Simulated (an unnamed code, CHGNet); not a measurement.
For rock-salt YN, the machine-learned potential CHGNet-r²SCAN (trained on r²SCAN data) gives:

| Item | Value |
|---|---|
| equilibrium lattice constant a | 4.897 Å |
| TO(Γ) frequency | 232 cm⁻¹ |
| elastic constant C11 | 234 GPa |
| elastic constant C44 | 65.2 GPa |
| polycrystal shear modulus | 59.9 GPa |

Question: What does PBE0 (unnamed code, PAW) give for the same quantities?

Answer: 
- lattice constant a: 4.883 Å (drops by 0.3 %)
- zone-centre TO phonon frequency: 202 cm⁻¹ (decreases by 13 %)
- elastic constant C11: 336 GPa (increases by 44 %)
- elastic constant C44: 137 GPa (increases by 110 %)
- Voigt–Reuss–Hill shear modulus: 131 GPa (rises by 120 %)

For comparison: lattice constant a 4.877 Å (measured, temperature not stated, not corrected to a static lattice; as tabulated in Soto et al. (2007), arXiv:cond-mat/0703568).

Changes are worked out from the printed values.

Unless a cell is named, each level is at its own relaxed cell (CHGNet-r²SCAN 14.68, PBE0 14.55 Å³/atom).

The unnamed code's density-functional and Hartree–Fock values are scalar-relativistic unless marked +SOC, with PAW data made under PBE.
